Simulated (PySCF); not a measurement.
# OCS (carbonyl sulfide) at B2PLYP/STO-3G

Aim: the vertical singlet–triplet gap of OCS (carbonyl sulfide) at B2PLYP/STO-3G, from 2 runs. Input form: a Python script.

The calculation is run with PySCF 2.14.0.

10 further runs of the same task are left out: 10 set aside as unsound or not needed.

**What is known from experiment.**

Microwave absorption spectroscopy gives ground-state bond lengths of $116 \pm 2$ pm for O–C and $156 \pm 3$ pm for C–S, quoted from earlier work [4]. These margins are unusually wide for microwave work on so small a molecule.

Laser-induced electron diffraction images the molecule within femtoseconds of ionization. For a cold beam of nearly pure ground-state OCS, a fit of scattering theory to the data gives $115 \pm 3$ pm for O–C and $155 \pm 4$ pm for C–S [4]. Both agree with the microwave values within the uncertainties. Freeing the O–S distance in the fit gives 270 pm, which the source takes as a linear molecule without sign of stretching [4].

Infrared spectroscopy of ices gives band positions for OCS in condensed surroundings. The C–O stretch lies at $2049\ \mathrm{cm^{-1}}$ in solid OCS on compact amorphous solid water at 10 K [2], and near $2040\ \mathrm{cm^{-1}}$ for OCS formed in irradiated CO:H$_2$S ice at 6 and 25 K [3]. In irradiated $^{13}$C$^{18}$O:CS$_2$ ice at 7 K, $^{18}$O$^{13}$CS is clearly identified at $1955\ \mathrm{cm^{-1}}$, whereas the $^{18}$OCS feature at $2009\ \mathrm{cm^{-1}}$ overlaps with C$_3$S$_2$ bands [3]. A band at $860\ \mathrm{cm^{-1}}$, seen when OCS and H atoms are codeposited on the water ice at 10 K, is assigned to the C–S stretch [2]. A harmonic calculation on the free molecule should place the C–O stretch higher, because anharmonicity lowers the fundamental by roughly $30\ \mathrm{cm^{-1}}$ and the ice lowers it further.

Infrared measurements in liquid argon give complexation enthalpies, from which energies for the isolated tetrel-bonded complexes are derived with large computed solvation, thermal and zero-point corrections: $-14.1 \pm 0.9$ kJ/mol with trimethylamine and $-13.6 \pm 1.2$ kJ/mol with dimethyl ether [1]. The difference lies within the uncertainties.

The experimental dipole moment, quoted from earlier work, is 0.715 D, described as pointing from O to S [1].

Sources

[1] "A Combined Experimental/Quantum-Chemical Study of Tetrel, Pnictogen, and Chalcogen Bonds of Linear Triatomic Molecules" (2021, doi:10.3390/molecules26226767)
[2] "Successive H-atom addition to solid OCS on compact amorphous solid water" (2021, arXiv:2109.02296)
[3] "Ice origins of OCS and chemistry of CS2-bearing ice mantles" (2024, arXiv:2410.07736)
[4] "Atomic-resolution imaging of carbonyl sulfide by laser-induced electron diffraction" (2019, arXiv:1905.03541)

This is context; the session makes no direct comparison.

### Step 1. The structure to begin with

The species is OCS (3 atoms), meant as a singlet with charge 0. As SMILES, `O=C=S`. Geometry: relaxed at GFN2-xTB.

Bond lengths: O1–C2 1.154 Å, C2–S3 1.538 Å. Angles: O1–C2–S3 179.7°.

### Step 2. A single-point energy at B2PLYP/STO-3G

File input.py:

```python
from pyscf import gto, dft, mp

mol = gto.M(
    atom='''
O      1.734183     1.290078     1.095210
C      0.175253     0.125289     0.110266
S     -1.909436    -1.415367    -1.205475
''',
    spin=0,
    verbose=4,
    unit='bohr',
    max_memory=1860,
    basis='sto-3g',
    charge=0,
)

ks = dft.RKS(mol)
ks.xc = '0.53*HF + 0.47*B88, 0.73*LYP'
ks.conv_tol = 1e-10
ks.grids.level = 5
ks.kernel()
if not ks.converged:
    ks = ks.newton().run(ks.mo_coeff, ks.mo_occ)

pt = mp.MP2(ks, frozen=7).run()
e_final = ks.e_tot + 0.27 * pt.e_corr
print('PT2 part  %.8f' % (0.27 * pt.e_corr))
print('Final energy', e_final)
```

Command:

```console
OMP_NUM_THREADS=1 python input.py
```

What it wrote:

```text
PySCF version 2.14.0

[INPUT] num. atoms = 3
[INPUT] num. electrons = 30
[INPUT] charge = 0
[INPUT] spin (= nelec alpha-beta = 2S) = 0
[INPUT] symmetry False subgroup None
[INPUT] Mole.unit = bohr
[INPUT] Symbol           X                Y                Z      unit          X                Y                Z       unit  Magmom
[INPUT]  1 O      0.917690123165   0.682679877909   0.579560173172 AA    1.734183000000   1.290078000000   1.095210000000 Bohr   0.0
[INPUT]  2 C      0.092739893745   0.066300083579   0.058350254339 AA    0.175253000000   0.125289000000   0.110266000000 Bohr   0.0
[INPUT]  3 S     -1.010430016910  -0.748979961488  -0.637909898334 AA   -1.909436000000  -1.415367000000  -1.205475000000 Bohr   0.0

nuclear repulsion = 80.1878782655781
number of shells = 11
number of NR pGTOs = 57
number of NR cGTOs = 19
basis = sto-3g
ecp = {}

******** <class 'pyscf.dft.rks.RKS'> ********
method = RKS
initial guess = minao
damping factor = 0
level_shift factor = 0
DIIS = <class 'pyscf.scf.diis.CDIIS'>
diis_start_cycle = 1
diis_space = 8
diis_damp = 0
SCF conv_tol = 1e-10
SCF conv_tol_grad = None
SCF max_cycles = 50
direct_scf = True
direct_scf_tol = 1e-13
XC library pyscf.dft.libxc version 7.0.0
    S. Lehtola, C. Steigemann, M. J.T. Oliveira, and M. A.L. Marques.,  SoftwareX 7, 1–5 (2018)
XC functionals = 0.53*HF + 0.47*B88, 0.73*LYP
    A. D. Becke.,  Phys. Rev. A 38, 3098 (1988)
    C. Lee, W. Yang, and R. G. Parr.,  Phys. Rev. B 37, 785 (1988)
    B. Miehlich, A. Savin, H. Stoll, and H. Preuss.,  Chem. Phys. Lett. 157, 200 (1989)
radial grids:
    Treutler-Ahlrichs [JCP 102, 346 (1995); DOI:10.1063/1.469408] (M4) radial grids

becke partition: Becke, JCP 88, 2547 (1988); DOI:10.1063/1.454033
pruning grids: <function nwchem_prune>
grids dens level: 5
symmetrized grids: False
atomic radii adjust function: <function treutler_atomic_radii_adjust>
small_rho_cutoff = 0
Set gradient conv threshold to 1e-05
Initial guess from minao.
tot grids = 129008
init E= -505.629807161013
  HOMO = -0.2782931294079  LUMO = 0.0875074391176153  gap/eV = 9.95394
cycle= 1 E= -505.09828838516  delta_E= 0.532  |g|= 0.658  |ddm|= 2.86
  HOMO = -0.197025685752659  LUMO = 0.135489560146979  gap/eV = 9.04820
cycle= 2 E= -505.04216546928  delta_E= 0.0561  |g|= 0.851  |ddm|= 1.61
  HOMO = -0.212949811889358  LUMO = 0.169220800119969  gap/eV = 10.39939
cycle= 3 E= -505.22024626596  delta_E= -0.178  |g|= 0.135  |ddm|= 0.893
  HOMO = -0.219531314613144  LUMO = 0.184753273505467  gap/eV = 11.00114
cycle= 4 E= -505.226762067987  delta_E= -0.00652  |g|= 0.0317  |ddm|= 0.25
  HOMO = -0.218259547216214  LUMO = 0.184293726824797  gap/eV = 10.95403
cycle= 5 E= -505.227094030938  delta_E= -0.000332  |g|= 0.00188  |ddm|= 0.0476
  HOMO = -0.218282899225174  LUMO = 0.184328807504346  gap/eV = 10.95562
cycle= 6 E= -505.227095784928  delta_E= -1.75e-06  |g|= 0.00056  |ddm|= 0.00451
  HOMO = -0.218262196878912  LUMO = 0.184304435684559  gap/eV = 10.95440
cycle= 7 E= -505.227095884173  delta_E= -9.92e-08  |g|= 6.02e-05  |ddm|= 0.000862
  HOMO = -0.218261424386585  LUMO = 0.184307017710918  gap/eV = 10.95445
cycle= 8 E= -505.227095885258  delta_E= -1.09e-09  |g|= 3.2e-06  |ddm|= 8e-05
  HOMO = -0.218261162540928  LUMO = 0.18430646645595  gap/eV = 10.95442
cycle= 9 E= -505.227095885261  delta_E= -2.84e-12  |g|= 2.77e-07  |ddm|= 5.61e-06
  HOMO = -0.218261159705201  LUMO = 0.184306432065662  gap/eV = 10.95442
Extra cycle  E= -505.227095885261  delta_E=    0  |g|= 2.19e-07  |ddm|= 8.04e-07
converged SCF energy = -505.227095885261

******** <class 'pyscf.mp.mp2.RMP2'> ********
nocc = 8, nmo = 12
frozen orbitals 7
E(RMP2) = -505.478634032463  E_corr = -0.251538147202143
E(SCS-RMP2) = -505.468816679566  E_corr = -0.241720794305294
E_corr(same-spin) = -0.0693749796199349
E_corr(oppo-spin) = -0.182163167582208
PT2 part  -0.06791530
Final energy -505.29501118500576
```

Run time: 2.3 s. Hardware: 1 thread of Arm Neoverse V1, shared host; peak memory 0.19 GiB.

### Step 3. The triplet at the same level

File input.py:

```python
from pyscf import gto, dft, mp

mol = gto.M(
    atom='O 0.917690 0.682680 0.579560; C 0.092740 0.066300 0.058350; S -1.010430 -0.748980 -0.637910',
    charge=0,
    max_memory=1860,
    verbose=4,
    spin=2,
    basis='sto-3g',
)

mf = dft.UKS(mol, xc='0.53*HF + 0.47*B88, 0.73*LYP')
mf.grids.level = 5
mf.conv_tol = 1e-10
mf.kernel()
if not mf.converged:
    mf = mf.newton().run(mf.mo_coeff, mf.mo_occ)

pt = mp.MP2(mf, frozen=7).run()
e_tot = mf.e_tot + 0.27 * pt.e_corr
print('PT2 part  %.8f' % (0.27 * pt.e_corr))
print('E = %.10f Eh' % e_tot)
```

Command:

```console
OMP_NUM_THREADS=1 python input.py
```

What it wrote:

```text
PySCF version 2.14.0

[INPUT] num. atoms = 3
[INPUT] num. electrons = 30
[INPUT] charge = 0
[INPUT] spin (= nelec alpha-beta = 2S) = 2
[INPUT] symmetry False subgroup None
[INPUT] Mole.unit = angstrom
[INPUT] Symbol           X                Y                Z      unit          X                Y                Z       unit  Magmom
[INPUT]  1 O      0.917690000000   0.682680000000   0.579560000000 AA    1.734182767252   1.290078230718   1.095209672753 Bohr   0.0
[INPUT]  2 C      0.092740000000   0.066300000000   0.058350000000 AA    0.175253200792   0.125288842059   0.110265519368 Bohr   0.0
[INPUT]  3 S     -1.010430000000  -0.748980000000  -0.637910000000 AA   -1.909435968044  -1.415367072777  -1.205475192121 Bohr   0.0

nuclear repulsion = 80.187879661178
number of shells = 11
number of NR pGTOs = 57
number of NR cGTOs = 19
basis = sto-3g
ecp = {}

******** <class 'pyscf.dft.uks.UKS'> ********
method = UKS
initial guess = minao
damping factor = 0
level_shift factor = 0
DIIS = <class 'pyscf.scf.diis.CDIIS'>
diis_start_cycle = 1
diis_space = 8
diis_damp = 0
SCF conv_tol = 1e-10
SCF conv_tol_grad = None
SCF max_cycles = 50
direct_scf = True
direct_scf_tol = 1e-13
number electrons alpha = 16  beta = 14
XC library pyscf.dft.libxc version 7.0.0
    S. Lehtola, C. Steigemann, M. J.T. Oliveira, and M. A.L. Marques.,  SoftwareX 7, 1–5 (2018)
XC functionals = 0.53*HF + 0.47*B88, 0.73*LYP
    A. D. Becke.,  Phys. Rev. A 38, 3098 (1988)
    C. Lee, W. Yang, and R. G. Parr.,  Phys. Rev. B 37, 785 (1988)
    B. Miehlich, A. Savin, H. Stoll, and H. Preuss.,  Chem. Phys. Lett. 157, 200 (1989)
radial grids:
    Treutler-Ahlrichs [JCP 102, 346 (1995); DOI:10.1063/1.469408] (M4) radial grids

becke partition: Becke, JCP 88, 2547 (1988); DOI:10.1063/1.454033
pruning grids: <function nwchem_prune>
grids dens level: 5
symmetrized grids: False
atomic radii adjust function: <function treutler_atomic_radii_adjust>
small_rho_cutoff = 0
Set gradient conv threshold to 1e-05
tot grids = 129008
init E= -505.629807261061

[... the frontier-level lines of each cycle are left out ...]



cycle= 1 E= -504.958666568929  delta_E= 0.671  |g|= 0.342  |ddm|= 2.33


cycle= 2 E= -504.894129133357  delta_E= 0.0645  |g|= 0.51  |ddm|= 0.993
cycle= 3 E= -505.045117393242  delta_E= -0.151  |g|= 0.025  |ddm|= 0.558
cycle= 4 E= -505.045952801095  delta_E= -0.000835  |g|= 0.00919  |ddm|= 0.0564
cycle= 5 E= -505.046114750168  delta_E= -0.000162  |g|= 0.00443  |ddm|= 0.0247
cycle= 6 E= -505.046181795328  delta_E= -6.7e-05  |g|= 0.00202  |ddm|= 0.0184
cycle= 7 E= -505.046200663853  delta_E= -1.89e-05  |g|= 0.000547  |ddm|= 0.0134
cycle= 8 E= -505.046202668625  delta_E= -2e-06  |g|= 0.000261  |ddm|= 0.00514
cycle= 9 E= -505.046203431661  delta_E= -7.63e-07  |g|= 0.000175  |ddm|= 0.00343
cycle= 10 E= -505.046203963373  delta_E= -5.32e-07  |g|= 0.000126  |ddm|= 0.00351
cycle= 11 E= -505.04620438335  delta_E= -4.2e-07  |g|= 6.35e-05  |ddm|= 0.00461
cycle= 12 E= -505.046204488553  delta_E= -1.05e-07  |g|= 1.15e-05  |ddm|= 0.00326
cycle= 13 E= -505.046204489914  delta_E= -1.36e-09  |g|= 2.59e-06  |ddm|= 0.000383
cycle= 14 E= -505.046204489926  delta_E= -1.19e-11  |g|= 8.18e-07  |ddm|= 1.15e-05
Extra cycle  E= -505.046204489927  delta_E= -4.55e-13  |g|= 5.42e-07  |ddm|= 2.38e-06
converged SCF energy = -505.046204489927  <S^2> = 2.0019691  2S+1 = 3.0013125

******** <class 'pyscf.mp.ump2.UMP2'> ********
nocc = (np.int64(9), np.int64(7)), nmo = (12, 12)
frozen orbitals 7
E(UMP2) = -505.194067997451  E_corr = -0.147863507523991
E(SCS-UMP2) = -505.188044561805  E_corr = -0.141840071878182
E_corr(same-spin) = -0.0410724659430082
E_corr(oppo-spin) = -0.106791041580983
PT2 part  -0.03992315
E = -505.0861276370 Eh
```

Run time: 4.8 s. Hardware: 1 thread of Arm Neoverse V1, shared host; peak memory 0.2 GiB.

### Step 4. What came out

At B2PLYP/STO-3G, 7 core orbitals frozen:

| quantity | value |
| --- | --- |
| singlet: total energy | -505.29501 Eh |
| singlet: dipole moment (SCF part) | 0.36 D |
| singlet: HOMO energy (SCF part's orbitals) | -5.94 eV |
| singlet: LUMO energy (SCF part's orbitals) | 5.02 eV |
| singlet: HOMO–LUMO gap (SCF part's orbitals) | 10.95 eV |
| triplet: total energy | -505.08613 Eh |
| triplet: dipole moment (SCF part) | 1.59 D |
| triplet: HOMO energy (SCF part's orbitals) (highest over α and β) | -0.98 eV |
| triplet: LUMO energy (SCF part's orbitals) (lowest over α and β) | -0.02 eV |
| triplet: ⟨S²⟩ | 2.002 |
| vertical energy of the triplet above the singlet | 5.684 eV |

In words: At this shape the triplet lies 5.68 eV (548 kJ/mol) above the singlet. In a minimal basis such a difference can be off by several eV, whatever the method.
